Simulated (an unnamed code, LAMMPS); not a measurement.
Ladder of methods for the high-frequency dielectric constant of rock-salt NaF

Reference value: 1.74 (measured, 297 K, copied from a table, unchecked, long-wavelength limit of the electronic terms of a dispersion formula fitted to measured refractive indices over 0.15-17.0 um; lattice terms left out; as tabulated in Li (1976), doi:10.1063/1.555536).

Task: What do ionic model catlow1977, LDA, PBE, PBEsol, r²SCAN give, and how far is each from the reference?

Result: 
| level (code) | value | cell (Å³/atom) | difference (%) |
|---|---|---|---|
| ionic model catlow1977 (shell model, LAMMPS) | 1.77 | 11.91 | +1.7 |
| LDA (unnamed code) | 1.93 | 11.41 | +10.9 |
| PBE (unnamed code) | 1.86 | 12.99 | +6.9 |
| PBEsol (unnamed code) | 1.90 | 12.40 | +9.2 |
| r²SCAN (unnamed code) | 1.82 | 12.12 | +4.6 |

Leaving aside ionic model catlow1977, which can be fitted to such values or carry a doubt: Nearest, and too close to rank with a margin of 5.0 % (twice that across the reference) picked here for doubts on the reference and the settings, and for temperature and zero-point motion: r²SCAN (+4.6 %), PBE (+6.9 %), PBEsol (+9.2 %). LDA (+10.9 %) misses by most. Within 20 %: LDA, PBE, PBEsol, r²SCAN.

The measured value isn't corrected to a static lattice, so vibrations enter the comparison.  Each level is taken at its own relaxed cell. Cutoffs differ between the levels. The unnamed code's density-functional and Hartree–Fock values are scalar-relativistic unless marked +SOC, with PAW data made under PBE.

Empirical potentials (ionic model catlow1977) are fitted to chosen data, which need not cover the solid at hand: agreement can be built in, and what lay outside the fit can be far off.

Differences are worked out from the printed values.

The unnamed code is an electronic-structure program.
